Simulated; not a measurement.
# Property card for C

C:
```yaml
crystal:
  lattice:
    - [0.00000, 1.78577, 1.78577]
    - [1.78577, 0.00000, 1.78577]
    - [1.78577, 1.78577, 0.00000]
  atoms:
    - { symbol: C, position: [0.50000, 0.50000, 0.50000] }
    - { symbol: C, position: [0.75000, 0.75000, 0.75000] }
```

Space group Fd-3m (No. 227), diamond; conventional cell a = b = c = 3.572 Å, α = β = γ = 90.00°.

Method: DFT-PBE with PAW potentials. Structure relaxed to zero pressure with the same functional. Other levels are named where they apply.

Cell and energy:

```json
{
  "volume_per_atom": "5.69 Å³",
  "density": "3.50 g/cm³"
}
```

Electronic structure:

```json
{
  "band_gap": "4.13 eV (indirect)",
  "valence_band_maximum": "at Γ",
  "conduction_band_minimum": "on the Γ–X line, 73 % of the way from Γ (6 equivalent valleys)",
  "smallest_direct_gap_on_the_standard_path": "5.58 eV"
}
```

Mechanics:

```json
{
 "Bulk modulus (Birch–Murnaghan fit)": "432 GPa",
 "Pressure derivative B′": "3.7",
 "Elastic constants (relaxed ions, GPa)": "C11 = 1050, C12 = 124, C44 = 558",
 "mechanical_stability": "stable (all eigenvalues of C positive)",
 "hill_bulk_and_shear_moduli": "433 and 518 GPa",
 "Young's modulus": "1110 GPa",
 "Poisson's ratio": "0.07",
 "debye_temperature_from_the_elastic_constants": "2210 K"
}
```

Measured values beside these (the calculation is for a static lattice, so differences also hold thermal and zero-point effects unless the basis says static lattice):

| quantity | measured | PBE | basis and source |
|---|---|---|---|
| gap (eV) | 5.48 | 4.13 | 0 K or low temperature; as given in arXiv:1206.3780 |
| a (Å) | 3.553 | 3.572 | static lattice; 0 K; static lattice: zero-point anharmonic expansion removed; as given in Daniel Mejia-Rodriguez, S. B. Trickey, Physical review. B. (2018), arXiv:1807.09216 |
| B₀ (GPa) | 455 | 432 | static lattice; 0 K; 0 K value with the zero-point phonon effect removed; as given in Daniel Mejia-Rodriguez, S. B. Trickey, Physical review. B. (2018), arXiv:1807.09216 |
| G_Hill (GPa) | 534 | 518 | temperature not stated; as given in Cormac Toher, Corey Oses, Jose J. Plata et al., Physical Review Materials (2017), arXiv:1611.05714 |
| C11 (GPa) | 1080 | 1050 | 0 K or low temperature; as given in arXiv:2110.11888 |
| C12 (GPa) | 125 | 124 | 0 K or low temperature; as given in arXiv:2110.11888 |
| C44 (GPa) | 579 | 558 | 0 K or low temperature; as given in arXiv:2110.11888 |

The cell was relaxed with PBE under the symmetry of its start.

Potentials: the later of the program's two PAW sets.
